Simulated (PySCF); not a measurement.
PySCF input (MN15/def2-TZVPD):

```python
from pyscf import gto, scf, dft

mol = gto.M(
    atom='''
    C    -0.00121882   -0.00583875    0.66227812
    C     0.00121882    0.00583875   -0.66227812
    H     0.01665750    0.91035156    1.24013365
    H    -0.02119201   -0.93207417    1.22382087
    H     0.02119201    0.93207417   -1.22382087
    H    -0.01665750   -0.91035156   -1.24013365
    ''',
    basis='def2-tzvpd',
    charge=0,
    spin=0,
    verbose=4,
)

mf = dft.RKS(mol, xc='mn15').density_fit(auxbasis='def2-universal-jkfit')
mf.grids.level = 4
mf.conv_tol = 1e-9
mf.max_cycle = 100
mf.max_memory = 1500
mf.kernel()
if not mf.converged:
    mf = mf.newton()
    mf.kernel(mf.make_rdm1())
mf.analyze()
```

Output:

```
PySCF version 2.14.0

[INPUT] verbose = 4
[INPUT] num. atoms = 6
[INPUT] num. electrons = 16
[INPUT] charge = 0
[INPUT] spin (= nelec alpha-beta = 2S) = 0
[INPUT] symmetry False subgroup None
[INPUT] Mole.unit = angstrom
[INPUT] Symbol           X                Y                Z      unit          X                Y                Z       unit  Magmom
[INPUT]  1 C     -0.001218820000  -0.005838750000   0.662278120000 AA   -0.002303235995  -0.011033638410   1.251524265092 Bohr   0.0
[INPUT]  2 C      0.001218820000   0.005838750000  -0.662278120000 AA    0.002303235995   0.011033638410  -1.251524265092 Bohr   0.0
[INPUT]  3 H      0.016657500000   0.910351560000   1.240133650000 AA    0.031478112920   1.720315125471   2.343512956357 Bohr   0.0
[INPUT]  4 H     -0.021192010000  -0.932074170000   1.223820870000 AA   -0.040047094929  -1.761364909081   2.312686269827 Bohr   0.0
[INPUT]  5 H      0.021192010000   0.932074170000  -1.223820870000 AA    0.040047094929   1.761364909081  -2.312686269827 Bohr   0.0
[INPUT]  6 H     -0.016657500000  -0.910351560000  -1.240133650000 AA   -0.031478112920  -1.720315125471  -2.343512956357 Bohr   0.0

nuclear repulsion = 33.4817421329016
number of shells = 46
number of NR pGTOs = 148
number of NR cGTOs = 110
basis = def2-tzvpd
ecp = {}

******** <class 'pyscf.df.df_jk.DFRKS'> ********
method = DFRKS
initial guess = minao
damping factor = 0
level_shift factor = 0
DIIS = <class 'pyscf.scf.diis.CDIIS'>
diis_start_cycle = 1
diis_space = 8
diis_damp = 0
SCF conv_tol = 1e-09
SCF conv_tol_grad = None
SCF max_cycles = 100
direct_scf = False
XC library pyscf.dft.libxc version 7.1.2
    S. Lehtola, C. Steigemann, M. J. T. Oliveira, and M. A. L. Marques,  SoftwareX 7, 1–5 (2018)
XC functionals = mn15
    H. S. Yu, X. He, S. L. Li, and D. G. Truhlar,  Chem. Sci. 7, 5032–5051 (2016)
    H. S. Yu, X. He, S. L. Li, and D. G. Truhlar,  Chem. Sci. 7, 5032–5051 (2016)
radial grids:
    Treutler-Ahlrichs [JCP 102, 346 (1995); DOI:10.1063/1.469408] (M4) radial grids

becke partition: Becke, JCP 88, 2547 (1988); DOI:10.1063/1.454033
pruning grids: <function nwchem_prune>
grids dens level: 4
symmetrized grids: False
atomic radii adjust function: <function treutler_atomic_radii_adjust>
small_rho_cutoff = 0
Set gradient conv threshold to 3.16228e-05
Initial guess from minao.
tot grids = 120048
******** <class 'pyscf.df.df.DF'> ********
auxbasis = def2-universal-jkfit
init E= -78.5369951232923
  HOMO = -0.319550837972891  LUMO = -0.0558848025425291  gap/eV = 7.17472
cycle= 1 E= -78.4920688435672  delta_E= 0.0449  |g|= 0.241  |ddm|= 1.82
  HOMO = -0.271956104459068  LUMO = 0.0590659406846464  gap/eV = 9.00757
cycle= 2 E= -78.4968856196216  delta_E= -0.00482  |g|= 0.199  |ddm|= 0.578
  HOMO = -0.320395085752352  LUMO = 0.0242949125491627  gap/eV = 9.37949
cycle= 3 E= -78.5069931079342  delta_E= -0.0101  |g|= 0.0162  |ddm|= 0.174
  HOMO = -0.317748582757446  LUMO = 0.0266178163878017  gap/eV = 9.37069
cycle= 4 E= -78.5070617816848  delta_E= -6.87e-05  |g|= 0.00168  |ddm|= 0.0325
  HOMO = -0.317549049959762  LUMO = 0.0266803537786231  gap/eV = 9.36696
cycle= 5 E= -78.5070627818422  delta_E= -1e-06  |g|= 0.000229  |ddm|= 0.00759
  HOMO = -0.317509530104424  LUMO = 0.0267182018120948  gap/eV = 9.36691
cycle= 6 E= -78.5070628024415  delta_E= -2.06e-08  |g|= 4.63e-05  |ddm|= 0.00171
  HOMO = -0.317507380575783  LUMO = 0.0267134421902497  gap/eV = 9.36673
cycle= 7 E= -78.5070628038671  delta_E= -1.43e-09  |g|= 4.77e-06  |ddm|= 0.000523
  HOMO = -0.31750751654922  LUMO = 0.026713045871567  gap/eV = 9.36672
cycle= 8 E= -78.5070628038829  delta_E= -1.58e-11  |g|= 4.41e-07  |ddm|= 5.74e-05
  HOMO = -0.317507721833021  LUMO = 0.0267128244089996  gap/eV = 9.36672
Extra cycle  E= -78.5070628038827  delta_E= 1.99e-13  |g|= 3.07e-07  |ddm|= 2.14e-06
converged SCF energy = -78.5070628038827
**** SCF Summaries ****
Total Energy =                         -78.507062803882690
Nuclear Repulsion Energy =              33.481742132901587
One-electron Energy =                 -170.494631471763455
Two-electron Energy =                   58.505826534979185
Two-electron Coulomb Energy =           70.681385440559936
DFT Exchange-Correlation Energy =      -12.175558905580752
HOMO-LUMO gap [eV] =                     9.366718159806879
**** MO energy ****
MO #1   energy= -10.0424628489077  occ= 2
MO #2   energy= -10.0413762406926  occ= 2
MO #3   energy= -0.807522666050158 occ= 2
MO #4   energy= -0.622171934918523 occ= 2
MO #5   energy= -0.514433202353018 occ= 2
MO #6   energy= -0.463104543156049 occ= 2
MO #7   energy= -0.393444175844419 occ= 2
MO #8   energy= -0.317507721833021 occ= 2
MO #9   energy= 0.0267128244089996 occ= 0
MO #10  energy= 0.0652717409429042 occ= 0
MO #11  energy= 0.0832074472527816 occ= 0
MO #12  energy= 0.111086497076169  occ= 0
MO #13  energy= 0.150823618546242  occ= 0
MO #14  energy= 0.162379628246053  occ= 0
MO #15  energy= 0.172908634921312  occ= 0
MO #16  energy= 0.191858497537382  occ= 0
MO #17  energy= 0.196792095669711  occ= 0
MO #18  energy= 0.214850218320293  occ= 0
MO #19  energy= 0.22820325908167   occ= 0
MO #20  energy= 0.251565427269935  occ= 0
MO #21  energy= 0.258389187525301  occ= 0
MO #22  energy= 0.286393509203674  occ= 0
MO #23  energy= 0.288173720087248  occ= 0
MO #24  energy= 0.299227278172879  occ= 0
MO #25  energy= 0.31290768399879   occ= 0
MO #26  energy= 0.341756559590015  occ= 0
MO #27  energy= 0.348701351333498  occ= 0
MO #28  energy= 0.378358043318311  occ= 0
MO #29  energy= 0.401620020099572  occ= 0
MO #30  energy= 0.40434002194048   occ= 0
MO #31  energy= 0.421971922542685  occ= 0
MO #32  energy= 0.432370531225798  occ= 0
MO #33  energy= 0.440212344112729  occ= 0
MO #34  energy= 0.440958826083672  occ= 0
MO #35  energy= 0.448532822001079  occ= 0
MO #36  energy= 0.456310922101023  occ= 0
MO #37  energy= 0.475762339100851  occ= 0
MO #38  energy= 0.51177938604852   occ= 0
MO #39  energy= 0.522715439567245  occ= 0
MO #40  energy= 0.53312485228934   occ= 0
MO #41  energy= 0.552677768306872  occ= 0
MO #42  energy= 0.583199242099781  occ= 0
MO #43  energy= 0.618004979797533  occ= 0
MO #44  energy= 0.717449560943777  occ= 0
MO #45  energy= 0.725489764807739  occ= 0
MO #46  energy= 0.750915118865983  occ= 0
MO #47  energy= 0.78131303989191   occ= 0
MO #48  energy= 0.781540185835993  occ= 0
MO #49  energy= 0.799608203151261  occ= 0
MO #50  energy= 0.80082430269746   occ= 0
MO #51  energy= 0.844983457007022  occ= 0
MO #52  energy= 0.877003374278686  occ= 0
MO #53  energy= 0.967194989715683  occ= 0
MO #54  energy= 1.03251708898339   occ= 0
MO #55  energy= 1.06503221739602   occ= 0
MO #56  energy= 1.07493154658765   occ= 0
MO #57  energy= 1.15476312121075   occ= 0
MO #58  energy= 1.28245767761691   occ= 0
MO #59  energy= 1.29088974214629   occ= 0
MO #60  energy= 1.42994980894149   occ= 0
MO #61  energy= 1.48064816227162   occ= 0
MO #62  energy= 1.63442239833239   occ= 0
MO #63  energy= 1.74570432648684   occ= 0
MO #64  energy= 1.78050268734867   occ= 0
MO #65  energy= 1.80224084671038   occ= 0
MO #66  energy= 1.84041735886968   occ= 0
MO #67  energy= 1.87708591839675   occ= 0
MO #68  energy= 1.87790683121579   occ= 0
MO #69  energy= 1.90182134277579   occ= 0
MO #70  energy= 1.93317145998212   occ= 0
MO #71  energy= 1.96629578963218   occ= 0
MO #72  energy= 1.97381908062056   occ= 0
MO #73  energy= 2.17663314922327   occ= 0
MO #74  energy= 2.23223892625315   occ= 0
MO #75  energy= 2.36002455136921   occ= 0
MO #76  energy= 2.37267183612451   occ= 0
MO #77  energy= 2.38322901986247   occ= 0
MO #78  energy= 2.41294791497843   occ= 0
MO #79  energy= 2.48159370746779   occ= 0
MO #80  energy= 2.55144488672639   occ= 0
MO #81  energy= 2.67461249396053   occ= 0
MO #82  energy= 2.68180120457515   occ= 0
MO #83  energy= 2.73765373574611   occ= 0
MO #84  energy= 2.81471951593145   occ= 0
MO #85  energy= 2.85461585751749   occ= 0
MO #86  energy= 2.88633808075765   occ= 0
MO #87  energy= 2.96813825265495   occ= 0
MO #88  energy= 2.99771306666943   occ= 0
MO #89  energy= 3.02534301789445   occ= 0
MO #90  energy= 3.10145357829481   occ= 0
MO #91  energy= 3.10476575721388   occ= 0
MO #92  energy= 3.12978592088902   occ= 0
MO #93  energy= 3.2204449203577    occ= 0
MO #94  energy= 3.29500092682989   occ= 0
MO #95  energy= 3.30706305774213   occ= 0
MO #96  energy= 3.36013483580075   occ= 0
MO #97  energy= 3.40957209234035   occ= 0
MO #98  energy= 3.45423416680465   occ= 0
MO #99  energy= 3.61599034879958   occ= 0
MO #100 energy= 3.65072712079961   occ= 0
MO #101 energy= 4.05882898069474   occ= 0
MO #102 energy= 4.16905152329007   occ= 0
MO #103 energy= 4.17523331195416   occ= 0
MO #104 energy= 4.25923102920968   occ= 0
MO #105 energy= 4.38433596303663   occ= 0
MO #106 energy= 4.48347097452975   occ= 0
MO #107 energy= 4.50542367099855   occ= 0
MO #108 energy= 4.90575979307051   occ= 0
MO #109 energy= 21.3621645972001   occ= 0
MO #110 energy= 21.9195505039069   occ= 0
 ** Mulliken pop on meta-lowdin orthogonal AOs  **
 ** Mulliken pop  **
pop of  0 C 1s            1.99975
pop of  0 C 2s            1.00125
pop of  0 C 3s            0.00316
pop of  0 C 4s            0.00052
pop of  0 C 5s            0.00021
pop of  0 C 6s            0.00008
pop of  0 C 2px           0.99530
pop of  0 C 2py           1.11855
pop of  0 C 2pz           1.08940
pop of  0 C 3px           0.00130
pop of  0 C 3py           0.00355
pop of  0 C 3pz           0.00422
pop of  0 C 4px           0.00058
pop of  0 C 4py           0.00009
pop of  0 C 4pz           0.00123
pop of  0 C 3dxy          0.00000
pop of  0 C 3dyz          0.00079
pop of  0 C 3dz^2         0.00240
pop of  0 C 3dxz          0.00086
pop of  0 C 3dx2-y2       0.00151
pop of  0 C 4dxy          0.00000
pop of  0 C 4dyz          0.00091
pop of  0 C 4dz^2         0.00003
pop of  0 C 4dxz          0.00003
pop of  0 C 4dx2-y2       0.00011
pop of  0 C 5dxy          0.00000
pop of  0 C 5dyz          0.00003
pop of  0 C 5dz^2         0.00019
pop of  0 C 5dxz          0.00007
pop of  0 C 5dx2-y2       0.00014
pop of  0 C 4f-3          0.00028
pop of  0 C 4f-2          0.00000
pop of  0 C 4f-1          0.00020
pop of  0 C 4f+0          0.00084
pop of  0 C 4f+1          0.00008
pop of  0 C 4f+2          0.00059
pop of  0 C 4f+3          0.00013
pop of  1 C 1s            1.99975
pop of  1 C 2s            1.00125
pop of  1 C 3s            0.00316
pop of  1 C 4s            0.00052
pop of  1 C 5s            0.00021
pop of  1 C 6s            0.00008
pop of  1 C 2px           0.99530
pop of  1 C 2py           1.11855
pop of  1 C 2pz           1.08940
pop of  1 C 3px           0.00130
pop of  1 C 3py           0.00355
pop of  1 C 3pz           0.00422
pop of  1 C 4px           0.00058
pop of  1 C 4py           0.00009
pop of  1 C 4pz           0.00123
pop of  1 C 3dxy          0.00000
pop of  1 C 3dyz          0.00079
pop of  1 C 3dz^2         0.00240
pop of  1 C 3dxz          0.00086
pop of  1 C 3dx2-y2       0.00151
pop of  1 C 4dxy          0.00000
pop of  1 C 4dyz          0.00091
pop of  1 C 4dz^2         0.00003
pop of  1 C 4dxz          0.00003
pop of  1 C 4dx2-y2       0.00011
pop of  1 C 5dxy          0.00000
pop of  1 C 5dyz          0.00003
pop of  1 C 5dz^2         0.00019
pop of  1 C 5dxz          0.00007
pop of  1 C 5dx2-y2       0.00014
pop of  1 C 4f-3          0.00028
pop of  1 C 4f-2          0.00000
pop of  1 C 4f-1          0.00020
pop of  1 C 4f+0          0.00084
pop of  1 C 4f+1          0.00008
pop of  1 C 4f+2          0.00059
pop of  1 C 4f+3          0.00013
pop of  2 H 1s            0.87545
pop of  2 H 2s            0.00402
pop of  2 H 3s            0.00286
pop of  2 H 2px           0.00054
pop of  2 H 2py           0.00076
pop of  2 H 2pz           0.00070
pop of  2 H 3px           0.00031
pop of  2 H 3py           0.00041
pop of  2 H 3pz           0.00075
pop of  3 H 1s            0.87545
pop of  3 H 2s            0.00402
pop of  3 H 3s            0.00286
pop of  3 H 2px           0.00054
pop of  3 H 2py           0.00077
pop of  3 H 2pz           0.00069
pop of  3 H 3px           0.00031
pop of  3 H 3py           0.00040
pop of  3 H 3pz           0.00076
pop of  4 H 1s            0.87545
pop of  4 H 2s            0.00402
pop of  4 H 3s            0.00286
pop of  4 H 2px           0.00054
pop of  4 H 2py           0.00077
pop of  4 H 2pz           0.00069
pop of  4 H 3px           0.00031
pop of  4 H 3py           0.00040
pop of  4 H 3pz           0.00076
pop of  5 H 1s            0.87545
pop of  5 H 2s            0.00402
pop of  5 H 3s            0.00286
pop of  5 H 2px           0.00054
pop of  5 H 2py           0.00076
pop of  5 H 2pz           0.00070
pop of  5 H 3px           0.00031
pop of  5 H 3py           0.00041
pop of  5 H 3pz           0.00075
 ** Mulliken atomic charges  **
charge of    0C =     -0.22840
charge of    1C =     -0.22840
charge of    2H =      0.11420
charge of    3H =      0.11420
charge of    4H =      0.11420
charge of    5H =      0.11420
Dipole moment(X, Y, Z, Debye): -0.00000,  0.00000, -0.00000
```
